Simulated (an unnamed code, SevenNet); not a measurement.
For rhombohedral A7 Bi, the machine-learned potential SevenNet-l3i5 (trained on PBE and PBE+U data) gives:

| Quantity | Value |
|---|---|
| lattice parameter a | 4.590 Å |
| c axis length | 12.134 Å |

### Question
What does r²SCAN+rVV10 (plane waves, PAW; the unnamed code) give for the same quantities?

### Answer

- lattice constant a: 4.519 Å (shrinks by 1.5 %)
- lattice parameter c: 12.059 Å (shrinks by 0.6 %)

For comparison: lattice constant a 4.533 Å (measured, low temperature, zero-point motion not removed, hexagonal setting; as tabulated in Arnaud et al. (2016), arXiv:1602.08959); lattice parameter c 11.796 Å (measured, low temperature, zero-point motion not removed, hexagonal setting; as tabulated in Arnaud et al. (2016), arXiv:1602.08959).

Changes are worked out from the printed values.

Unless a cell is named, each level is at its own relaxed cell (SevenNet-l3i5 36.90, r²SCAN+rVV10 35.54 Å³/atom).

Levels without +SOC leave out spin–orbit coupling, which shifts energies and cells of such heavy elements.

Caveat: the unnamed code's density-functional and Hartree–Fock values are scalar-relativistic unless marked +SOC, with PAW data made under PBE.
